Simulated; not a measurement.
# CHAlP+ (triplet): correlated methods under varied settings

Aim: run CHAlP+ (triplet) at one geometry under a spread of methods and options, and see what each costs and gives.

Program: an electronic-structure code, Gaussian basis. Level of theory: the settings change from run to run. These are calculated values, not measurements.

26 further runs of the same task are left out: 13 that didn't finish, 13 set aside as unsound or not needed.

### 1 What is computed

The geometry is a PBE0/def2-TZVP stationary point (not a proven minimum) of the parent state, kept for this charge and spin.

4 atoms, charge 1, spin multiplicity 3.

Atoms are counted from 1 here; the program's logs count them from 0.

Bond lengths: C1–Al2 1.897 Å, Al2–P3 2.151 Å, P3–H4 1.441 Å. Angles: C1–Al2–P3 179.8°, Al2–P3–H4 79.7°.

### 2 MP2 on UHF/def2-SVP

File in.yaml:

```yaml
crystal:
  periodic: [false, false, false]
  atoms:
    - {symbol: C, position_ang: [0.000000, 0.039970, 2.541179]}
    - {symbol: Al, position_ang: [0.000000, -0.007874, 0.644798]}
    - {symbol: P, position_ang: [0.000000, -0.053217, -1.505512]}
    - {symbol: H, position_ang: [0.000000, 1.369829, -1.277445]}
basis:
  gaussian: {orbitals: def2-SVP}
total_charge: 1
magnetization: {spin_polarized: true, initial_magnetization: 2}
correlation: {method: mp2, electrons: outside_noble_gas}
```

The run is started by

```console
$ dft run in.yaml --threads 1 --pin off --events-out ev --progress --plain --max-ram 2393MiB
```

Standard output:

```text
Functional definition: HF
  name "HF"
  cite "Fock, Z. Phys. 61, 126 (1930) doi:10.1007/BF01340294"
  parent pbe
  exchange = exact_x
  correlation = 0
513 factors; integrals over basis functions are off by at most 1.3e-3 eV
mean field evaluation 1: about -16877.6133 eV, gradient 1.6e1 eV
mean field evaluation 2: about -16877.6191 eV, gradient 1.6e1 eV
mean field evaluation 4: about -16880.3228 eV, gradient 4.3e0 eV
mean field evaluation 8: about -16880.8342 eV, gradient 1.2e0 eV
mean field evaluation 16: about -16884.0942 eV, gradient 7.4e-4 eV
mean field evaluation 32: about -16881.6076 eV, gradient 7.9e0 eV
mean field evaluation 64: about -16878.6642 eV, gradient 1.8e0 eV
mean field evaluation 96: about -16880.6622 eV, gradient 2.1e0 eV
mean field evaluation 128: about -16883.0730 eV, gradient 3.9e0 eV
mean field -16884.09421817 eV, -620.4790180676 hartree, gradient 2.4e-6 eV, S^2 3.005546; 6 other end points of the search recorded, 0 dependent functions left out
11 core orbitals not correlated: weight in the atoms' cores, before any rotation towards them, 1.000 or more for the frozen orbitals, at most 0.000 for the correlated occupied ones
reference -16884.09421817 eV, -620.4790180676 hartree; 7, 5 occupied and 37, 39 virtual orbitals, 513 factors
second order -5.04579644 eV of doubles, -0.00000000 eV of singles
Total energy: -16889.14001461 eV, -620.6644476667 hartree
```

Wall time 3.1 s (1 thread of Arm Neoverse V1, shared host).

From the report: ⟨S²⟩ of the determinant 3.006 (pure triplet: 2.00). The determinant is far from a pure spin state, so its energy mixes those of several spin states (harmless only where they are near-degenerate, as at dissociation).

### 3 NEVPT4(SD)(4,3)/6-31G

in.yaml, as its differences from that of step 2:

```diff
@@ -8,5 +8,6 @@
 basis:
-  gaussian: {orbitals: def2-SVP}
+  gaussian: {orbitals: 6-31G}
 total_charge: 1
-magnetization: {spin_polarized: true, initial_magnetization: 2}
-correlation: {method: mp2, electrons: outside_noble_gas}
+magnetization: {spin_polarized: false, initial_magnetization: 2}
+correlation: {method: fic_nevpt4_sd, electrons: outside_noble_gas, active_space: {window: {electrons: 4, orbitals: 3}}}
+scf: {lower_state_search: off}
```

The command is unchanged.

Standard output:

```text
Functional definition: HF
  name "HF"
  cite "Fock, Z. Phys. 61, 126 (1930) doi:10.1007/BF01340294"
  parent pbe
  exchange = exact_x
  correlation = 0
these checks for a lower state are left out or cut short: stability, starts, cluster_reference, orbital_swaps, neighbouring_geometries, increment
437 factors; integrals over basis functions are off by at most 2.5e-4 eV
mean field evaluation 1: about -16880.3926 eV, gradient 2.1e1 eV
mean field evaluation 2: about -16880.3991 eV, gradient 2.1e1 eV
mean field evaluation 4: about -16884.0166 eV, gradient 1.3e1 eV
mean field evaluation 8: about -16885.1809 eV, gradient 2.4e-1 eV
mean field evaluation 16: about -16885.1809 eV, gradient 1.5e-6 eV
mean field -16885.18088886 eV, -620.5189524791 hartree, gradient 1.5e-6 eV, S^2 2.000000; 0 other end points of the search recorded, 0 dependent functions left out
reference -16885.18088886 eV, -620.5189524791 hartree; 18, 16 occupied and 19, 21 virtual orbitals, 437 factors
state -16885.18088886 eV, -620.5189524791 hartree
state -16885.18088886 eV, -620.5189524791 hartree; corrected -16889.10866789 eV, -620.6632956960 hartree
WARN: 1 active orbitals are nearly empty or full. The corrections depend on them more than the energy does, and are more stable in an active space without them
Total energy: -16889.10866789 eV, -620.6632956960 hartree
Checks for a lower state left out: stability, starts, cluster_reference, orbital_swaps, neighbouring_geometries, increment
```

Wall time 0.75 s (1 thread of Arm Neoverse V1, shared host).

From the report: 4 determinants; active occupations 2.00, 1.00, 1.00. The report marks this result as in doubt.

### 4 CCSD on UHF/6-31G*

File in.yaml:

```yaml
crystal:
  periodic: [false, false, false]
  atoms:
    - {symbol: C, position_ang: [0.000000, 0.039970, 2.541179]}
    - {symbol: Al, position_ang: [0.000000, -0.007874, 0.644798]}
    - {symbol: P, position_ang: [0.000000, -0.053217, -1.505512]}
    - {symbol: H, position_ang: [0.000000, 1.369829, -1.277445]}
basis:
  gaussian: {orbitals: "6-31G*"}
total_charge: 1
magnetization: {spin_polarized: true, initial_magnetization: 2}
correlation: {method: ccsd, electrons: outside_noble_gas, diis_vectors: 4}
```

The command is unchanged.

Standard output:

```text
Functional definition: HF
  name "HF"
  cite "Fock, Z. Phys. 61, 126 (1930) doi:10.1007/BF01340294"
  parent pbe
  exchange = exact_x
  correlation = 0
504 factors; integrals over basis functions are off by at most 1.0e-3 eV
mean field evaluation 1: about -16882.0825 eV, gradient 1.8e1 eV
mean field evaluation 2: about -16882.1168 eV, gradient 1.8e1 eV
mean field evaluation 4: about -16885.4680 eV, gradient 4.3e0 eV
mean field evaluation 8: about -16885.9514 eV, gradient 1.4e0 eV
mean field evaluation 16: about -16889.1013 eV, gradient 3.2e-1 eV
mean field evaluation 32: about -16884.5271 eV, gradient 1.1e0 eV
mean field evaluation 64: about -16885.7730 eV, gradient 2.3e0 eV
mean field evaluation 96: about -16886.0403 eV, gradient 9.3e-6 eV
mean field evaluation 128: about -16881.6433 eV, gradient 1.2e1 eV
mean field evaluation 160: about -16887.6641 eV, gradient 3.8e-1 eV
mean field evaluation 192: about -16882.4602 eV, gradient 1.5e1 eV
mean field evaluation 224: about -16887.9757 eV, gradient 3.7e-1 eV
mean field evaluation 256: about -16887.9383 eV, gradient 6.6e-1 eV
mean field evaluation 288: about -16887.9517 eV, gradient 1.7e0 eV
mean field evaluation 320: about -16887.9848 eV, gradient 6.6e-2 eV
mean field evaluation 352: about -16887.9940 eV, gradient 1.5e-1 eV
mean field evaluation 384: about -16886.7815 eV, gradient 4.2e0 eV
mean field evaluation 416: about -16885.2256 eV, gradient 6.4e-1 eV
mean field evaluation 448: about -16886.8427 eV, gradient 1.9e0 eV
mean field evaluation 480: about -16886.0400 eV, gradient 6.7e-2 eV
mean field evaluation 512: about -16886.9277 eV, gradient 1.4e0 eV
mean field evaluation 544: about -16886.3513 eV, gradient 6.3e-2 eV
mean field evaluation 576: about -16887.2561 eV, gradient 9.7e-2 eV
mean field evaluation 608: about -16887.2555 eV, gradient 6.4e-1 eV
mean field evaluation 640: about -16887.2407 eV, gradient 2.2e-2 eV
mean field evaluation 672: about -16887.6674 eV, gradient 3.0e-5 eV
mean field evaluation 704: about -16883.9052 eV, gradient 1.2e1 eV
mean field -16889.09938629 eV, -620.6629546034 hartree, gradient 3.1e-6 eV, S^2 3.004122; 11 other end points of the search recorded, 0 dependent functions left out
determinant -16889.09938629 eV, -620.6629546034 hartree, with singles and doubles -16894.97729189 eV, -620.8789636500 hartree
determinant -16887.99739681 eV, -620.6224572371 hartree, with singles and doubles -16894.17674974 eV, -620.8495442687 hartree
determinant -16887.98246090 eV, -620.6219083525 hartree, with singles and doubles -16894.13413416 eV, -620.8479781751 hartree
determinant -16887.97208122 eV, -620.6215269063 hartree, with singles and doubles -16894.13195370 eV, -620.8478980446 hartree
determinant -16887.66737684 eV, -620.6103292270 hartree, with singles and doubles -16894.04532477 eV, -620.8447144900 hartree
determinant -16887.25729808 eV, -620.5952591105 hartree, with singles and doubles -16893.86827943 eV, -620.8382081938 hartree
determinant -16886.97534399 eV, -620.5848974888 hartree, with singles and doubles -16892.91291083 eV, -620.8030990452 hartree
determinant -16886.35219147 eV, -620.5619970558 hartree, with singles and doubles -16892.98935679 eV, -620.8059083824 hartree
determinant -16886.04029682 eV, -620.5505351390 hartree, with singles and doubles -16893.61802686 eV, -620.8290115815 hartree
11 core orbitals not correlated: weight in the atoms' cores, before any rotation towards them, 1.000 or more for the frozen orbitals, at most 0.000 for the correlated occupied ones
reference -16889.09938629 eV, -620.6629546034 hartree; 7, 5 occupied and 37, 39 virtual orbitals, 504 factors
second order -4.78080945 eV of doubles, -0.00000000 eV of singles
cycle   1  -5.87866919 eV  change   -7.6e-4 eV  update   2.0e-3
cycle   2  -5.87955637 eV  change   -8.9e-4 eV  update   1.6e-3
cycle   3  -5.87988511 eV  change   -3.3e-4 eV  update   9.0e-4
cycle   4  -5.87996004 eV  change   -7.5e-5 eV  update   4.7e-4
cycle   5  -5.88040933 eV  change   -4.5e-4 eV  update   2.6e-4
cycle   6  -5.88065900 eV  change   -2.5e-4 eV  update   2.0e-4
cycle   7  -5.88073117 eV  change   -7.2e-5 eV  update   1.6e-4
cycle   8  -5.88053552 eV  change    2.0e-4 eV  update   9.8e-5
cycle   9  -5.88048249 eV  change    5.3e-5 eV  update   6.0e-5
cycle  10  -5.88048168 eV  change    8.1e-7 eV  update   4.1e-5
cycle  11  -5.88053234 eV  change   -5.1e-5 eV  update   2.6e-5
cycle  12  -5.88054276 eV  change   -1.0e-5 eV  update   1.3e-5
Total energy: -16894.97992905 eV, -620.8790605639 hartree
```

It took 15 s on 1 thread of Arm Neoverse V1, shared host.

From the report: ⟨S²⟩ of the determinant 3.004 (pure triplet: 2.00); correlation -5.8805 eV; T1 0.029; largest double amplitude 0.05. The determinant is far from a pure spin state, so its energy mixes those of several spin states (harmless only where they are near-degenerate, as at dissociation).

### 5 NEVPT4(SD)(4,6)/STO-3G

in.yaml, as its differences from that of step 4:

```diff
@@ -8,5 +8,5 @@
 basis:
-  gaussian: {orbitals: "6-31G*"}
+  gaussian: {orbitals: STO-3G}
 total_charge: 1
-magnetization: {spin_polarized: true, initial_magnetization: 2}
-correlation: {method: ccsd, electrons: outside_noble_gas, diis_vectors: 4}
+magnetization: {spin_polarized: false, initial_magnetization: 2}
+correlation: {method: fic_nevpt4_sd, electrons: all, active_space: {window: {electrons: 4, orbitals: 6}}}
```

Launched as before.

Standard output:

```text
Functional definition: HF
  name "HF"
  cite "Fock, Z. Phys. 61, 126 (1930) doi:10.1007/BF01340294"
  parent pbe
  exchange = exact_x
  correlation = 0
265 factors; integrals over basis functions are off by at most 5.3e-5 eV
mean field evaluation 1: about -16694.1646 eV, gradient 1.3e1 eV
mean field evaluation 2: about -16694.1779 eV, gradient 1.3e1 eV
mean field evaluation 4: about -16695.2830 eV, gradient 1.4e0 eV
mean field evaluation 8: about -16695.2940 eV, gradient 1.4e-6 eV
mean field evaluation 16: about -16692.3854 eV, gradient 9.0e-3 eV
mean field evaluation 32: about -16691.2008 eV, gradient 1.3e1 eV
mean field evaluation 64: about -16693.0791 eV, gradient 3.0e-2 eV
mean field evaluation 96: about -16695.2145 eV, gradient 4.3e0 eV
mean field evaluation 128: about -16695.2939 eV, gradient 9.3e-2 eV
mean field -16695.29396131 eV, -613.5407366015 hartree, gradient 3.8e-6 eV, S^2 2.000000; 14 other end points of the search recorded, 0 dependent functions left out
reference -16695.29396131 eV, -613.5407366015 hartree; 18, 16 occupied and 6, 8 virtual orbitals, 265 factors
state -16697.21107152 eV, -613.6111891021 hartree
state -16697.21107152 eV, -613.6111891021 hartree; corrected -16699.61245134 eV, -613.6994381827 hartree
state -16695.96765460 eV, -613.5654943732 hartree
state -16695.96765460 eV, -613.5654943732 hartree; corrected -16698.34675174 eV, -613.6529245804 hartree
state -16697.21107152 eV, -613.6111891021 hartree; corrected -16699.61245134 eV, -613.6994381827 hartree
state -16695.88060998 eV, -613.5622955423 hartree
state -16695.88060998 eV, -613.5622955423 hartree; corrected -16698.32841828 eV, -613.6522508384 hartree
state -16697.21107152 eV, -613.6111891021 hartree; corrected -16699.61245134 eV, -613.6994381827 hartree
state -16695.93205317 eV, -613.5641860448 hartree
state -16695.93205317 eV, -613.5641860448 hartree; corrected -16698.33057270 eV, -613.6523300117 hartree
state -16697.21107152 eV, -613.6111891021 hartree; corrected -16699.61245134 eV, -613.6994381827 hartree
the orbitals are reached from a further start. From the first start the search ends at -16695.96763677 eV, -613.5654937178 hartree
Total energy: -16699.61245134 eV, -613.6994381827 hartree
```

Run time: 4.2 s. Hardware: 1 thread of Arm Neoverse V1, shared host.

From the report: 117 determinants; active occupations 1.14, 1.00, 1.00, 0.86, 0.00, 0.00.

### 6 CCSDT/6-31G

File in.yaml:

```yaml
crystal:
  periodic: [false, false, false]
  atoms:
    - {symbol: C, position_ang: [0.000000, 0.039970, 2.541179]}
    - {symbol: Al, position_ang: [0.000000, -0.007874, 0.644798]}
    - {symbol: P, position_ang: [0.000000, -0.053217, -1.505512]}
    - {symbol: H, position_ang: [0.000000, 1.369829, -1.277445]}
basis:
  gaussian: {orbitals: 6-31G}
total_charge: 1
magnetization: {spin_polarized: true, initial_magnetization: 2}
hamiltonian: {xc: {name: PBE}}
correlation: {method: ccsdt, electrons: outside_noble_gas}
scf: {lower_state_search: full}
```

Same command.

Standard output:

```text
Functional definition: PBE
  name "PBE"
  cite "Perdew, Burke & Ernzerhof, Phys. Rev. Lett. 77, 3865 (1996) doi:10.1103/PhysRevLett.77.3865"
  parent pbe
  parameter kappa = 0.804
  parameter beta = 0.06672455060314922
  exchange = pbe_x(kappa = kappa, mu = beta*pi^2/3)
  correlation = pbe_c(beta = beta)
767 factors; integrals over basis functions are off by at most 2.0e-7 eV
mean field evaluation 1: about -16901.7444 eV, gradient 3.5e1 eV
mean field evaluation 2: about -16901.7320 eV, gradient 3.5e1 eV
mean field evaluation 4: about -16906.0676 eV, gradient 2.6e1 eV
mean field evaluation 8: about -16912.2578 eV, gradient 8.1e0 eV
mean field evaluation 16: about -16912.9686 eV, gradient 1.9e-3 eV
mean field evaluation 32: about -16912.3310 eV, gradient 2.7e-1 eV
mean field evaluation 64: about -16911.4378 eV, gradient 3.0e-3 eV
mean field evaluation 96: about -16912.1872 eV, gradient 1.5e-1 eV
mean field evaluation 128: about -16912.3615 eV, gradient 3.9e-2 eV
mean field evaluation 160: about -16911.2340 eV, gradient 5.0e-1 eV
mean field evaluation 192: about -16911.3032 eV, gradient 4.6e0 eV
mean field evaluation 224: about -16912.1758 eV, gradient 6.0e-5 eV
mean field evaluation 256: about -16912.5395 eV, gradient 6.5e0 eV
mean field evaluation 288: about -16912.9686 eV, gradient 2.6e-5 eV
mean field evaluation 320: about -16912.9686 eV, gradient 3.9e-3 eV
mean field -16912.96856223 eV, -621.5401306402 hartree, gradient 8.4e-6 eV, S^2 2.770507; 18 other end points of the search recorded, 0 dependent functions left out
11 core orbitals not correlated: weight in the atoms' cores, before any rotation towards them, 1.000 or more for the frozen orbitals, at most 0.000 for the correlated occupied ones
reference -16885.98597572 eV, -620.5485388752 hartree; 7, 5 occupied and 19, 21 virtual orbitals, 767 factors
second order -3.42105272 eV of doubles, -0.66932490 eV of singles
cycle   1  -4.07508761 eV  change    1.2e-2 eV  update   1.2e-1
cycle   2  -4.39906281 eV  change   -3.2e-1 eV  update   7.9e-2
cycle   3  -4.61646857 eV  change   -2.2e-1 eV  update   2.4e-2
cycle   4  -4.63180170 eV  change   -1.5e-2 eV  update   1.0e-2
cycle   5  -4.63019242 eV  change    1.6e-3 eV  update   6.3e-3
cycle   6  -4.63104999 eV  change   -8.6e-4 eV  update   3.6e-3
cycle   7  -4.63290826 eV  change   -1.9e-3 eV  update   2.7e-3
cycle   8  -4.63324039 eV  change   -3.3e-4 eV  update   2.0e-3
cycle   9  -4.63324356 eV  change   -3.2e-6 eV  update   1.8e-3
cycle  10  -4.63309755 eV  change    1.5e-4 eV  update   1.7e-3
cycle  11  -4.63353653 eV  change   -4.4e-4 eV  update   1.5e-3
cycle  12  -4.63380385 eV  change   -2.7e-4 eV  update   1.5e-3
cycle  13  -4.63448458 eV  change   -6.8e-4 eV  update   1.4e-3
cycle  14  -4.63479650 eV  change   -3.1e-4 eV  update   1.3e-3
cycle  15  -4.63492330 eV  change   -1.3e-4 eV  update   1.2e-3
cycle  16  -4.63506973 eV  change   -1.5e-4 eV  update   1.2e-3
cycle  17  -4.63593389 eV  change   -8.6e-4 eV  update   1.1e-3
cycle  18  -4.63723095 eV  change   -1.3e-3 eV  update   9.3e-4
cycle  19  -4.63863803 eV  change   -1.4e-3 eV  update   7.1e-4
cycle  20  -4.63898485 eV  change   -3.5e-4 eV  update   5.1e-4
cycle  21  -4.63908668 eV  change   -1.0e-4 eV  update   3.5e-4
cycle  22  -4.63925256 eV  change   -1.7e-4 eV  update   2.7e-4
cycle  23  -4.63943630 eV  change   -1.8e-4 eV  update   2.1e-4
cycle  24  -4.63953325 eV  change   -9.7e-5 eV  update   1.4e-4
cycle  25  -4.63953007 eV  change    3.2e-6 eV  update   1.0e-4
cycle  26  -4.63954977 eV  change   -2.0e-5 eV  update   8.6e-5
cycle  27  -4.63952977 eV  change    2.0e-5 eV  update   7.2e-5
cycle  28  -4.63949890 eV  change    3.1e-5 eV  update   5.4e-5
cycle  29  -4.63949865 eV  change    2.5e-7 eV  update   3.9e-5
cycle  30  -4.63950454 eV  change   -5.9e-6 eV  update   3.1e-5
cycle  31  -4.63949839 eV  change    6.1e-6 eV  update   2.4e-5
cycle  32  -4.63950290 eV  change   -4.5e-6 eV  update   1.9e-5
cycle  33  -4.63949801 eV  change    4.9e-6 eV  update   1.7e-5
cycle  34  -4.63949816 eV  change   -1.5e-7 eV  update   1.6e-5
cycle  35  -4.63950432 eV  change   -6.2e-6 eV  update   1.5e-5
cycle  36  -4.63950865 eV  change   -4.3e-6 eV  update   1.3e-5
cycle  37  -4.63951800 eV  change   -9.3e-6 eV  update   1.2e-5
cycle  38  -4.63953051 eV  change   -1.3e-5 eV  update   1.1e-5
cycle  39  -4.63953739 eV  change   -6.9e-6 eV  update   9.0e-6
cycle  40  -4.63953938 eV  change   -2.0e-6 eV  update   7.5e-6
cycle  41  -4.63954418 eV  change   -4.8e-6 eV  update   5.8e-6
cycle  42  -4.63954504 eV  change   -8.6e-7 eV  update   4.7e-6
cycle  43  -4.63954884 eV  change   -3.8e-6 eV  update   3.6e-6
cycle  44  -4.63954975 eV  change   -9.1e-7 eV  update   2.5e-6
cycle  45  -4.63954949 eV  change    2.6e-7 eV  update   1.9e-6
cycle  46  -4.63954980 eV  change   -3.0e-7 eV  update   1.5e-6
cycle  47  -4.63954901 eV  change    7.9e-7 eV  update   1.2e-6
cycle  48  -4.63954917 eV  change   -1.6e-7 eV  update   1.0e-6
cycle  49  -4.63954931 eV  change   -1.4e-7 eV  update   8.5e-7
cycle  50  -4.63954986 eV  change   -5.5e-7 eV  update   7.3e-7
cycle  51  -4.63954967 eV  change    1.9e-7 eV  update   6.0e-7
cycle  52  -4.63954981 eV  change   -1.5e-7 eV  update   5.3e-7
cycle  53  -4.63954983 eV  change   -2.0e-8 eV  update   4.9e-7
cycle  54  -4.63954988 eV  change   -4.4e-8 eV  update   4.4e-7
cycle  55  -4.63955002 eV  change   -1.4e-7 eV  update   3.8e-7
cycle  56  -4.63955007 eV  change   -4.5e-8 eV  update   3.4e-7
cycle  57  -4.63955029 eV  change   -2.2e-7 eV  update   3.0e-7
cycle  58  -4.63955050 eV  change   -2.1e-7 eV  update   2.5e-7
Total energy: -16890.62552622 eV, -620.7190392113 hartree
```

It took 28 s on 1 thread of Arm Neoverse V1, shared host.

From the report: ⟨S²⟩ of the determinant 2.771 (pure triplet: 2.00); correlation -4.6396 eV; T1 0.038; largest double amplitude 0.14. The determinant is far from a pure spin state, so its energy mixes those of several spin states (harmless only where they are near-degenerate, as at dissociation). The orbitals are Kohn-Sham ones, so correlation energy and T1 don't compare with those on Hartree-Fock orbitals.

(Part 1 of 2 ends here.)
